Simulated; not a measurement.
Zinc-blende CuBr was calculated with HSE06 (plane waves, PAW).

Run with plane-wave cutoff 460 eV, 8×8×8 k mesh, Fermi–Dirac smearing 0.01 eV, no spin polarisation, scalar-relativistic PAW data made under PBE.

A third-order Birch–Murnaghan fit to the energies gives V0 = 23.575 Å³/atom, B0 = 40.9 GPa, B′ = 5.2.

```
V (Å³/atom)  P (GPa)
-----------  -------
21.875           [?]
22.388           [?]
22.977          1.12
23.238          0.61
23.566          0.01
24.156         -0.94
24.745           [?]
```

Question: Estimate the withheld pressures from this fit; the answers are the runs' own values.

Answer: 
- 21.875, P (GPa): 3.71
- 22.388, P (GPa): 2.41
- 24.745, P (GPa): -1.75

The formula P = (3/2) B0 (x^(7/3) − x^(5/3)) [1 + (3/4)(B′ − 4)(x^(2/3) − 1)] with x = V0/V meets the computed pressures within 0.01 GPa when these rounded values are put in.

Measured, for comparison: bulk modulus 36.6 GPa (temperature not stated, not corrected to a static lattice; as tabulated in Gopakumar et al. (2017), arXiv:1612.07068); equilibrium volume per atom 22.86 Å³/atom (low temperature, extrapolated to low temperature; as tabulated in arXiv:1206.3780). Computed (rounded) less measured: bulk modulus +12 %, equilibrium volume per atom +3.1 %.

The result took about 19 core-minutes (a rough figure).

The program is a quantum-chemistry and plane-wave code.
